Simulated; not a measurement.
With PBEsol in a plane-wave PAW code, Cu in the fcc (Cu type) structure (Fm-3m) relaxes to a = 3.563 Å. Cu has 12 nearest neighbours from 2.52 Å (cuboctahedral).

Electronic character: metallic (no gap).

An equation-of-state fit gives a bulk modulus of 168 GPa. The relaxed-ion elastic constants in GPa are C11 = 210, C12 = 147, C44 = 93.8. The elastic constants imply a Debye temperature near 379 K.

Measured, for comparison: a (Å) 3.595 [static lattice; 0 K; as given in Gábor I. Csonka, John P. Perdew, Adrienn Ruzsinszky et al., Physical Review B (2009), arXiv:0903.4037] against 3.563; B₀ (GPa) 144 [static lattice; 0 K; as given in Daniel Mejia-Rodriguez, S. B. Trickey, Physical review. B. (2018), arXiv:1807.09216] against 168; C11 (GPa) 176 [0 K or low temperature; 0 K; as given in Cristiano Malica, Andrea Dal Corso, Journal of Physics Condensed Matter (2021), arXiv:2109.00459] against 210. The calculation is for a static lattice.

The PBEsol relaxation kept the symmetry of its start. No spin polarisation was allowed. As this level gives no gap, shear constants depend on the k-mesh and smearing (Fermi–Dirac, 0.1 eV here).

Potentials: the earlier of the program's two PAW sets. The files were generated under PBE; for other functionals the program regenerates the frozen cores, and for LDA and PBEsol the local potential too.
